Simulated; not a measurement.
# CH4O (triplet): correlated methods under varied settings at distance C1–H5 along a hydrogen transfer = 1.346 Å

Aim: run CH4O (triplet) at one geometry under a spread of methods and options, and see what each costs and gives.

Program: an electronic-structure code, Gaussian basis. Level of theory: the settings change from run to run. These are calculated values, not measurements.

8 further runs of the same task are left out: 2 for a mislabelled method, 6 that didn't finish.

## 1. What is computed

The geometry derives from fragments relaxed apart (PBE0/def2-TZVP) and kept rigid, so it is no stationary point. A hydrogen atom is moved between rigid fragments.

6 atoms, charge 0, spin multiplicity 3.

Atoms are counted from 1 here; the program's logs count them from 0.

Bond lengths: C1–H2 1.090 Å, C1–H3 1.090 Å, C1–H4 1.090 Å, C1–H5 1.346 Å. Angles: H2–C1–H3 109.5°, H2–C1–H4 109.5°, H2–C1–H5 109.5°, H3–C1–H4 109.5°, H3–C1–H5 109.5°, H4–C1–H5 109.5°.

## 2. HF/6-31G

The input, in.yaml:

```yaml
crystal:
  periodic: [false, false, false]
  atoms:
    - {symbol: C, position_ang: [-1.345266, 0.000000, 0.000000]}
    - {symbol: H, position_ang: [-1.708471, 1.027301, 0.000000]}
    - {symbol: H, position_ang: [-1.708471, -0.513650, 0.889668]}
    - {symbol: H, position_ang: [-1.708471, -0.513650, -0.889669]}
    - {symbol: H, position_ang: [0.000734, 0.000000, 0.000000]}
    - {symbol: O, position_ang: [1.332734, 0.000000, 0.000000]}
basis:
  gaussian: {orbitals: 6-31G}
magnetization: {spin_polarized: false, initial_magnetization: 2}
hamiltonian: {xc: hf}
output: {orbitals: {seedname: orbitals}}
```

The run is started by

```bash
$ dft run in.yaml --threads 1 --pin off --events-out ev --progress --plain --max-ram 2393MiB
```

What it wrote:

```text
Functional definition: HF
  name "HF"
  cite "Fock, Z. Phys. 61, 126 (1930) doi:10.1007/BF01340294"
  parent pbe
  exchange = exact_x
  correlation = 0
330 factors; integrals over basis functions are off by at most 3.0e-4 eV
mean field evaluation 1: about -3124.8721 eV, gradient 1.4e1 eV
mean field evaluation 2: about -3124.8684 eV, gradient 1.4e1 eV
mean field evaluation 4: about -3125.9322 eV, gradient 2.6e0 eV
mean field evaluation 8: about -3126.2607 eV, gradient 3.9e-1 eV
mean field evaluation 16: about -3126.2656 eV, gradient 1.3e-5 eV
mean field evaluation 32: about -3126.2656 eV, gradient 1.5e-2 eV
mean field evaluation 64: about -3126.1272 eV, gradient 5.2e-1 eV
mean field evaluation 96: about -3125.4105 eV, gradient 8.6e0 eV
mean field evaluation 128: about -3126.2656 eV, gradient 5.1e-5 eV
mean field -3126.26560534 eV, -114.8881419374 hartree, gradient 5.1e-6 eV, S^2 2.000000; 4 other end points of the search recorded, 0 dependent functions left out
reference -3126.26560534 eV, -114.8881419374 hartree; 10, 8 occupied and 16, 18 virtual orbitals, 330 factors
Total energy: -3126.26560534 eV, -114.8881419374 hartree
```

Run time: 0.27 s. Hardware: 1 thread of Arm Neoverse V2, shared host.

## 3. CCSDT(Q) on ROHF/6-31G

in.yaml: that of step 2 with these lines changed.

```diff
@@ -12,3 +12,2 @@
 magnetization: {spin_polarized: false, initial_magnetization: 2}
-hamiltonian: {xc: hf}
-output: {orbitals: {seedname: orbitals}}
+correlation: {method: ccsdt_q, electrons: valence}
```

Launched as before.

What it wrote, cut to the lines that bear on the results:

```text
Functional definition: HF
  name "HF"
  cite "Fock, Z. Phys. 61, 126 (1930) doi:10.1007/BF01340294"
  parent pbe
[...]
541 factors; integrals over basis functions are off by at most 1.3e-7 eV
[...]
mean field -3126.26573899 eV, -114.8881468489 hartree, gradient 1.6e-6 eV, S^2 2.000000; 14 other end points of the search recorded, 0 dependent functions left out
[...]
determinant -3126.26573899 eV, -114.8881468489 hartree, with singles and doubles -3131.82356895 eV, -115.0923933328 hartree
determinant -3125.72120810 eV, -114.8681357076 hartree, with singles and doubles -3130.71072898 eV, -115.0514972182 hartree
determinant -3119.13324046 eV, -114.6260323623 hartree, with singles and doubles -3124.70454443 eV, -114.8307740070 hartree
2 core orbitals not correlated: weight in the atoms' cores, before any rotation towards them, 1.000 or more for the frozen orbitals, at most 0.000 for the correlated occupied ones
reference -3126.26573899 eV, -114.8881468489 hartree; 8, 6 occupied and 16, 18 virtual orbitals, 541 factors
second order -4.51286260 eV of doubles, -0.12161009 eV of singles
cycle   1  -5.15605323 eV  change   -5.2e-1 eV  update   7.6e-2
[...]
cycle  15  -5.65938284 eV  change   -1.2e-6 eV  update   1.1e-6
perturbative correction -0.00732221 eV, -0.0002690864 hartree
Total energy: -3131.93244404 eV, -115.0963944186 hartree
```

Run time: 8 s. Hardware: 1 thread of Arm Neoverse V2, shared host.

From the report: correlation -5.6667 eV; T1 0.037; largest double amplitude 0.09.

## 4. CCSD on ROHF/cc-pVDZ

in.yaml: that of step 3 with these lines changed.

```diff
@@ -10,4 +10,6 @@
 basis:
-  gaussian: {orbitals: 6-31G}
+  gaussian: {orbitals: cc-pVDZ, point_charges: [{charge: 1.00, position_ang: [6.241, -0.751, -0.365]}]}
 magnetization: {spin_polarized: false, initial_magnetization: 2}
-correlation: {method: ccsdt_q, electrons: valence}
+correlation: {method: ccsd, electrons: valence, diis_vectors: 2}
+accuracy: high
+scf: {lower_state_search: full}
```

Launched as before.

What it wrote, cut to the lines that bear on the results:

```text
Functional definition: HF
  name "HF"
  cite "Fock, Z. Phys. 61, 126 (1930) doi:10.1007/BF01340294"
  parent pbe
[...]
1038 factors; integrals over basis functions are off by at most 3.3e-9 eV
[...]
mean field -3127.17775469 eV, -114.9216628077 hartree, gradient 1.7e-8 eV, S^2 2.000000; 18 other end points of the search recorded, 0 dependent functions left out
[...]
determinant -3127.17775469 eV, -114.9216628077 hartree, with singles and doubles -3136.36613353 eV, -115.2593295021 hartree
determinant -3127.17655993 eV, -114.9216189010 hartree, with singles and doubles -3136.36495390 eV, -115.2592861513 hartree
determinant -3126.48821547 eV, -114.8963227087 hartree, with singles and doubles -3135.13587127 eV, -115.2141181979 hartree
determinant -3127.17775469 eV, -114.9216628077 hartree, with singles and doubles -3136.36717371 eV, -115.2593677277 hartree
determinant -3127.17655993 eV, -114.9216189010 hartree, with singles and doubles -3136.36598836 eV, -115.2593241669 hartree
2 core orbitals not correlated: weight in the atoms' cores, before any rotation towards them, 1.000 or more for the frozen orbitals, at most 0.000 for the correlated occupied ones
reference -3127.17775469 eV, -114.9216628077 hartree; 8, 6 occupied and 38, 40 virtual orbitals, 1038 factors
second order -7.86636099 eV of doubles, -0.20167706 eV of singles
cycle   1  -9.18941607 eV  change    2.9e-6 eV  update   2.0e-6
[...]
cycle 140  -9.18941394 eV  change  -2.5e-13 eV  update   1.7e-9
Total energy: -3136.36716863 eV, -115.2593675410 hartree
```

Wall time 35 s (1 thread of Arm Neoverse V2, shared host).

From the report: correlation -9.1894 eV; T1 0.036; largest double amplitude 0.07.

## 5. CCSD(T) on ROHF/def2-mTZVP

in.yaml: that of step 4 with these lines changed.

```diff
@@ -10,6 +10,6 @@
 basis:
-  gaussian: {orbitals: cc-pVDZ, point_charges: [{charge: 1.00, position_ang: [6.241, -0.751, -0.365]}]}
+  gaussian: {orbitals: def2-mTZVP}
 magnetization: {spin_polarized: false, initial_magnetization: 2}
-correlation: {method: ccsd, electrons: valence, diis_vectors: 2}
-accuracy: high
-scf: {lower_state_search: full}
+correlation: {method: ccsd_t, electrons: all}
+scf: {lower_state_search: light}
+output: {forces: true}
```

Launched as before.

What it wrote, cut to the lines that bear on the results:

```text
Functional definition: HF
  name "HF"
  cite "Fock, Z. Phys. 61, 126 (1930) doi:10.1007/BF01340294"
  parent pbe
[...]
531 factors; integrals over basis functions are off by at most 1.1e-3 eV
[...]
mean field -3127.82798296 eV, -114.9455582557 hartree, gradient 2.5e-6 eV, S^2 2.000000; 13 other end points of the search recorded, 0 dependent functions left out
[...]
determinant -3127.82798296 eV, -114.9455582557 hartree, with singles and doubles -3137.65167564 eV, -115.3065723031 hartree
determinant -3127.27496591 eV, -114.9252352543 hartree, with singles and doubles -3136.46484010 eV, -115.2629569013 hartree
determinant -3121.06006399 eV, -114.6968418212 hartree, with singles and doubles -3131.22180917 eV, -115.0702790685 hartree
reference -3127.82798296 eV, -114.9455582557 hartree; 10, 8 occupied and 45, 47 virtual orbitals, 531 factors
second order -8.51700334 eV of doubles, -0.19408984 eV of singles
cycle   1  -9.84996249 eV  change   -8.3e-1 eV  update   2.1e-2
[...]
cycle   5  -9.88424663 eV  change    1.6e-9 eV  update   1.2e-9
perturbative correction -0.23858872 eV, -0.0087679739 hartree
[...]
Total energy: -3137.95081831 eV, -115.3175655936 hartree
Atom 0 at    -1.345266     0.000000     0.000000 Å, force     0.648946    -0.033918     0.000002 eV/Å
Atom 1 at    -1.708471     1.027301     0.000000 Å, force     0.418127     0.171145    -0.000001 eV/Å
Atom 2 at    -1.708471    -0.513650     0.889668 Å, force     0.418329    -0.070638     0.147408 eV/Å
Atom 3 at    -1.708471    -0.513650    -0.889669 Å, force     0.418329    -0.070637    -0.147409 eV/Å
Atom 4 at     0.000734     0.000000     0.000000 Å, force    -1.822773     0.000150     0.000000 eV/Å
Atom 5 at     1.332734     0.000000     0.000000 Å, force    -0.080959     0.003899    -0.000000 eV/Å
Dipole moment:    -0.359914     0.000335    -0.000000 e Å
```

Wall time 35 s (1 thread of Arm Neoverse V2, shared host); peak memory 0.36 GiB.

From the report: correlation -10.1228 eV; T1 0.036; largest double amplitude 0.06.

## 6. All runs side by side

```
                                       level  correlated  functions  energy (eV)    time
                                    HF/6-31G                     26   -3126.2656  0.27 s
                      CCSDT(Q) on ROHF/6-31G     valence         26   -3131.9324     8 s
CCSD on ROHF/cc-pVDZ (beside a point charge)     valence         48   -3136.3672    35 s
                  CCSD(T) on ROHF/def2-mTZVP         all         55   -3137.9508    35 s
```

## 7. Summary of results

| quantity | value |
| --- | --- |
| runs | 4 |
| quickest | HF/6-31G, 0.27 s |
| slowest | CCSD(T) on ROHF/def2-mTZVP, 35 s |

**Reading.** Total energies in different bases, with other cores or another treatment of relativity can't be set against each other. CCSD(T) on ROHF/def2-mTZVP took 130 times as long as HF/6-31G; the jobs differ in more than the method.
